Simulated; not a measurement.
**C3H5ClOS: one molecule under many settings**

Aim: run C3H5ClOS under a spread of inputs, and see what each costs and gives.

Computed with an electronic-structure code, Gaussian basis. Level: the settings change from run to run.

## Step 1: The relaxed structure

The structure was relaxed beforehand with PBE0-D4 in a triple-zeta def2 set.

SMILES `CSC(=O)CCl`, 11 atoms, charge 0, spin multiplicity 1.

Atoms are counted from 1 here; the program's logs count them from 0.

Bond lengths: C1–S2 1.792 Å, C1–H7 1.089 Å, C1–H8 1.089 Å, C1–H9 1.089 Å, S2–C3 1.759 Å, C3–O4 1.201 Å, C3–C5 1.515 Å, C5–Cl6 1.776 Å, C5–H10 1.089 Å, C5–H11 1.089 Å. Angles: S2–C1–H7 110.1°, S2–C1–H8 110.1°, S2–C1–H9 106.8°, H7–C1–H8 109.6°, H7–C1–H9 110.1°, H8–C1–H9 110.1°, C1–S2–C3 99.2°, S2–C3–O4 124.1°, S2–C3–C5 113.0°, O4–C3–C5 122.9°, C3–C5–Cl6 109.4°, C3–C5–H10 112.0°, C3–C5–H11 108.9°, Cl6–C5–H10 107.8°, Cl6–C5–H11 108.0°, H10–C5–H11 110.8°.

As a file:

```
C    -0.6573   -1.1211    1.6929
S     0.5576    0.0338    1.0579
C     0.0396    0.0917   -0.6219
O    -0.8678   -0.5549   -1.0696
C     0.8604    1.0500   -1.4606
Cl    0.0161    2.6087   -1.5707
H    -0.5911   -2.0664    1.1569
H    -1.6587   -0.7081    1.5820
H    -0.4289   -1.2709    2.7474
H     1.8421    1.2340   -1.0263
H     0.9533    0.6463   -2.4673
```

## Step 2: wB97X/def2-SVPD

Options: atoms shaken by 0.08 Å, a point charge of 0.50 e beside it.

in.yaml

```yaml
crystal:
  periodic: [false, false, false]
  atoms:
    - {symbol: C, position_ang: [-0.812080, -0.956314, 1.619874]}
    - {symbol: S, position_ang: [0.486212, -0.142860, 0.952944]}
    - {symbol: C, position_ang: [0.089746, 0.128409, -0.463307]}
    - {symbol: O, position_ang: [-0.883084, -0.474553, -1.034594]}
    - {symbol: C, position_ang: [0.803156, 0.969642, -1.462691]}
    - {symbol: Cl, position_ang: [0.093649, 2.608463, -1.578711]}
    - {symbol: H, position_ang: [-0.517409, -2.033739, 1.097596]}
    - {symbol: H, position_ang: [-1.583653, -0.733199, 1.447824]}
    - {symbol: H, position_ang: [-0.473783, -1.173312, 2.823531]}
    - {symbol: H, position_ang: [1.813124, 1.143199, -0.977793]}
    - {symbol: H, position_ang: [0.809534, 0.710513, -2.659107]}
basis:
  gaussian: {orbitals: def2-SVPD, point_charges: [{charge: 0.50, position_ang: [6.435, 0.079, -0.348]}]}
hamiltonian: {xc: {name: wB97X}}
output: {forces: true}
```

Started as:

```bash
$ dft run in.yaml --threads 4 --pin off --events-out ev --progress --plain --max-ram 10444MiB
```

Standard output, cut to the lines that bear on the results:

```text
Functional definition: wB97X
  name "wB97X"
  cite "Chai & Head-Gordon, J. Chem. Phys. 128, 084106 (2008) doi:10.1063/1.2834918"
  cite "Becke, J. Chem. Phys. 107, 8554 (1997) doi:10.1063/1.475007"
[...]
  # The coefficients of nought are those of the uniform gas.
[...]
      + exact_x_lr(omega)
[...]
      + integral(e_c_pw_opposite_spin*poly(b97_u_opposite, 1, cos1, cos2, cos3, cos4))
1558 factors; their error is unknown
576 factors; integrals over basis functions are off by at most 2.5e-5 eV
[...]
mean field -28580.00042422 eV, -1050.2956433699 hartree, gradient 4.3e-5 eV, S^2 0.000000; 0 other end points of the search recorded, 0 dependent functions left out
[...]
reference -28580.00037259 eV, -1050.2956414728 hartree; 32, 32 occupied and 145, 145 virtual orbitals, 1558 factors
Total energy: -28580.00037259 eV, -1050.2956414728 hartree
Atom 0 at    -0.812080    -0.956314     1.619874 Å, force    21.604506   -12.488106     7.361700 eV/Å
Atom 1 at     0.486212    -0.142860     0.952944 Å, force     5.952828     1.985350     9.398229 eV/Å
Atom 2 at     0.089746     0.128409    -0.463307 Å, force    -6.524658    -1.126413   -13.438791 eV/Å
Atom 3 at    -0.883084    -0.474553    -1.034594 Å, force     0.885494     0.875440     1.767319 eV/Å
Atom 4 at     0.803156     0.969642    -1.462691 Å, force     2.613790     1.614471    -1.454991 eV/Å
Atom 5 at     0.093649     2.608463    -1.578711 Å, force    -0.259189     0.264250     0.420002 eV/Å
Atom 6 at    -0.517409    -2.033739     1.097596 Å, force    -1.879357     2.113581     1.563965 eV/Å
Atom 7 at    -1.583653    -0.733199     1.447824 Å, force   -20.763109     6.341590    -4.442203 eV/Å
Atom 8 at    -0.473783    -1.173312     2.823531 Å, force    -1.456520     0.921368    -3.446121 eV/Å
Atom 9 at     1.813124     1.143199    -0.977793 Å, force    -0.310532    -0.015122    -1.279261 eV/Å
Atom 10 at     0.809534     0.710513    -2.659107 Å, force     0.123384    -0.489572     3.552247 eV/Å
Dipole moment:     0.268600    -0.306234     0.569757 e Å
```

It took 7.5 s on 4 threads of Arm Neoverse V2, shared host; peak memory 0.72 GiB.

Largest force 26.017 eV/Å, dipole 3.36 D.

## Step 3: wB97/6-31++G**

in.yaml

```yaml
crystal:
  periodic: [false, false, false]
  atoms:
    - {symbol: C, position_ang: [-0.657336, -1.121101, 1.692867]}
    - {symbol: S, position_ang: [0.557588, 0.033781, 1.057880]}
    - {symbol: C, position_ang: [0.039648, 0.091732, -0.621900]}
    - {symbol: O, position_ang: [-0.867763, -0.554862, -1.069648]}
    - {symbol: C, position_ang: [0.860424, 1.049961, -1.460603]}
    - {symbol: Cl, position_ang: [0.016089, 2.608672, -1.570739]}
    - {symbol: H, position_ang: [-0.591137, -2.066376, 1.156860]}
    - {symbol: H, position_ang: [-1.658695, -0.708132, 1.582042]}
    - {symbol: H, position_ang: [-0.428950, -1.270925, 2.747445]}
    - {symbol: H, position_ang: [1.842084, 1.233973, -1.026345]}
    - {symbol: H, position_ang: [0.953348, 0.646277, -2.467258]}
basis:
  gaussian: {orbitals: "6-31++G**"}
hamiltonian: {xc: {name: wB97}}
output: {forces: true}
```

The command is unchanged.

Standard output, cut to the lines that bear on the results:

```text
Functional definition: wB97
  name "wB97"
  cite "Chai & Head-Gordon, J. Chem. Phys. 128, 084106 (2008) doi:10.1063/1.2834918"
  cite "Becke, J. Chem. Phys. 107, 8554 (1997) doi:10.1063/1.475007"
[...]
  # The coefficients of nought are those of the uniform gas.
[...]
      + integral(e_c_pw_opposite_spin*poly(b97_u_opposite, 1, cos1, cos2, cos3, cos4))
1527 factors; their error is unknown
521 factors; integrals over basis functions are off by at most 2.8e-5 eV
[...]
mean field -28595.96451569 eV, -1050.8823129106 hartree, gradient 2.6e-5 eV, S^2 0.000000; 0 other end points of the search recorded, 0 dependent functions left out
[...]
reference -28595.96449311 eV, -1050.8823120807 hartree; 32, 32 occupied and 120, 120 virtual orbitals, 1527 factors
Total energy: -28595.96449311 eV, -1050.8823120807 hartree
Atom 0 at    -0.657336    -1.121101     1.692867 Å, force     0.068938     0.070655    -0.024812 eV/Å
Atom 1 at     0.557588     0.033781     1.057880 Å, force     0.049465     0.020913     0.080832 eV/Å
Atom 2 at     0.039648     0.091732    -0.621900 Å, force     0.633504     0.313883     0.450777 eV/Å
Atom 3 at    -0.867763    -0.554862    -1.069648 Å, force    -0.692639    -0.482758    -0.331767 eV/Å
Atom 4 at     0.860424     1.049961    -1.460603 Å, force    -0.070870     0.337829    -0.187179 eV/Å
Atom 5 at     0.016089     2.608672    -1.570739 Å, force     0.016041    -0.011599    -0.008602 eV/Å
Atom 6 at    -0.591137    -2.066376     1.156860 Å, force    -0.014534    -0.140138    -0.047166 eV/Å
Atom 7 at    -1.658695    -0.708132     1.582042 Å, force    -0.144414     0.024080     0.006175 eV/Å
Atom 8 at    -0.428950    -1.270925     2.747445 Å, force    -0.002885    -0.042716     0.129390 eV/Å
Atom 9 at     1.842084     1.233973    -1.026345 Å, force     0.138836    -0.009922     0.055304 eV/Å
Atom 10 at     0.953348     0.646277    -2.467258 Å, force     0.018559    -0.080228    -0.122951 eV/Å
Dipole moment:     0.315868    -0.239238     0.271526 e Å
```

Run time: 5.5 s. Hardware: 4 threads of Arm Neoverse V2, shared host.

Largest force 0.907 eV/Å, dipole 2.31 D.

## Step 4: wB97/cc-pVTZ-DK

Options: unrestricted orbitals, coordinates scaled by 1.25, a grid of angular degree 11.

in.yaml

```yaml
crystal:
  periodic: [false, false, false]
  atoms:
    - {symbol: C, position_ang: [-0.821670, -1.401376, 2.116084]}
    - {symbol: S, position_ang: [0.696985, 0.042226, 1.322350]}
    - {symbol: C, position_ang: [0.049560, 0.114664, -0.777376]}
    - {symbol: O, position_ang: [-1.084703, -0.693578, -1.337060]}
    - {symbol: C, position_ang: [1.075530, 1.312451, -1.825753]}
    - {symbol: Cl, position_ang: [0.020112, 3.260840, -1.963423]}
    - {symbol: H, position_ang: [-0.738922, -2.582970, 1.446074]}
    - {symbol: H, position_ang: [-2.073369, -0.885164, 1.977553]}
    - {symbol: H, position_ang: [-0.536188, -1.588656, 3.434306]}
    - {symbol: H, position_ang: [2.302605, 1.542466, -1.282932]}
    - {symbol: H, position_ang: [1.191685, 0.807846, -3.084072]}
basis:
  gaussian: {orbitals: cc-pVTZ-DK, final_grid: {core_spheres: 5, valence_spheres: 4, degree: 11}}
magnetization: {spin_polarized: true, initial_magnetization: 0}
hamiltonian: {xc: {name: wB97}}
output: {forces: true}
```

The command is unchanged.

Standard output, cut to the lines that bear on the results:

```text
Functional definition: wB97
  name "wB97"
  cite "Chai & Head-Gordon, J. Chem. Phys. 128, 084106 (2008) doi:10.1063/1.2834918"
  cite "Becke, J. Chem. Phys. 107, 8554 (1997) doi:10.1063/1.475007"
[...]
  # The coefficients of nought are those of the uniform gas.
[...]
      + integral(e_c_pw_opposite_spin*poly(b97_u_opposite, 1, cos1, cos2, cos3, cos4))
1510 factors; their error is unknown
422 factors; integrals over basis functions are off by at most 5.7e-5 eV
[...]
mean field -28658.69231739 eV, -1053.1875171047 hartree, gradient 2.8e-5 eV, S^2 0.000000; 2 other end points of the search recorded, 0 dependent functions left out
[...]
reference -28658.69231051 eV, -1053.1875168520 hartree; 32, 32 occupied and 226, 226 virtual orbitals, 1510 factors
Total energy: -28658.69231051 eV, -1053.1875168520 hartree
Relativity: scalar
[...]
Atom 1 at     0.696985     0.042226     1.322350 Å, force    -3.771605    -2.309486    -2.634276 eV/Å
Atom 2 at     0.049560     0.114664    -0.777376 Å, force    -5.544093    -3.523902    -2.591650 eV/Å
Atom 3 at    -1.084703    -0.693578    -1.337060 Å, force     9.093908     6.434270     4.431324 eV/Å
Atom 4 at     1.075530     1.312451    -1.825753 Å, force     0.860007    -0.726841    -0.607112 eV/Å
Atom 5 at     0.020112     3.260840    -1.963423 Å, force     1.937382    -3.736854     0.341525 eV/Å
Atom 6 at    -0.738922    -2.582970     1.446074 Å, force    -0.098617     4.344472     2.254029 eV/Å
Atom 7 at    -2.073369    -0.885164     1.977553 Å, force     4.596592    -1.627830     0.357588 eV/Å
Atom 8 at    -0.536188    -1.588656     3.434306 Å, force    -0.821056     0.841863    -4.671288 eV/Å
Atom 9 at     2.302605     1.542466    -1.282932 Å, force    -4.534776    -0.643951    -1.691728 eV/Å
Atom 10 at     1.191685     0.807846    -3.084072 Å, force    -0.703126     1.918346     4.432742 eV/Å
Dipole moment:     0.447456    -0.397810     0.376587 e Å
```

Run time: 8.5 s. Hardware: 4 threads of Arm Neoverse V2, shared host; peak memory 1 GiB.

Largest force 11.989 eV/Å, dipole 3.40 D, ⟨S²⟩ 0.000.

## Step 5: PBE0-DH/6-31G

Options: high accuracy.

in.yaml

```yaml
crystal:
  periodic: [false, false, false]
  atoms:
    - {symbol: C, position_ang: [-0.657336, -1.121101, 1.692867]}
    - {symbol: S, position_ang: [0.557588, 0.033781, 1.057880]}
    - {symbol: C, position_ang: [0.039648, 0.091732, -0.621900]}
    - {symbol: O, position_ang: [-0.867763, -0.554862, -1.069648]}
    - {symbol: C, position_ang: [0.860424, 1.049961, -1.460603]}
    - {symbol: Cl, position_ang: [0.016089, 2.608672, -1.570739]}
    - {symbol: H, position_ang: [-0.591137, -2.066376, 1.156860]}
    - {symbol: H, position_ang: [-1.658695, -0.708132, 1.582042]}
    - {symbol: H, position_ang: [-0.428950, -1.270925, 2.747445]}
    - {symbol: H, position_ang: [1.842084, 1.233973, -1.026345]}
    - {symbol: H, position_ang: [0.953348, 0.646277, -2.467258]}
basis:
  gaussian: {orbitals: 6-31G}
hamiltonian: {xc: {name: PBE0-DH}}
accuracy: high
```

Same command.

Standard output, cut to the lines that bear on the results:

```text
Functional definition: PBE0-DH
  name "PBE0-DH"
  cite "Brémond & Adamo, J. Chem. Phys. 135, 024106 (2011) doi:10.1063/1.3604569"
  cite "Perdew, Burke & Ernzerhof, Phys. Rev. Lett. 77, 3865 (1996) doi:10.1103/PhysRevLett.77.3865"
[...]
1825 factors; integrals over basis functions are off by at most 4.1e-9 eV
[...]
mean field -28573.86287952 eV, -1050.0700927626 hartree, gradient 7.5e-8 eV, S^2 0.000000; 0 other end points of the search recorded, 0 dependent functions left out
14 core orbitals not correlated: weight in the atoms' cores, before any rotation towards them, 1.000 or more for the frozen orbitals, at most 0.000 for the correlated occupied ones
reference -28573.86288090 eV, -1050.0700928131 hartree; 18, 18 occupied and 40, 40 virtual orbitals, 1825 factors
second order -17.32979963 eV of doubles, -0.00000000 eV of singles
Total energy: -28576.02910585 eV, -1050.1497001118 hartree
```

Run time: 3.6 s. Hardware: 4 threads of Arm Neoverse V2, shared host.

[end of part 1 of 2]
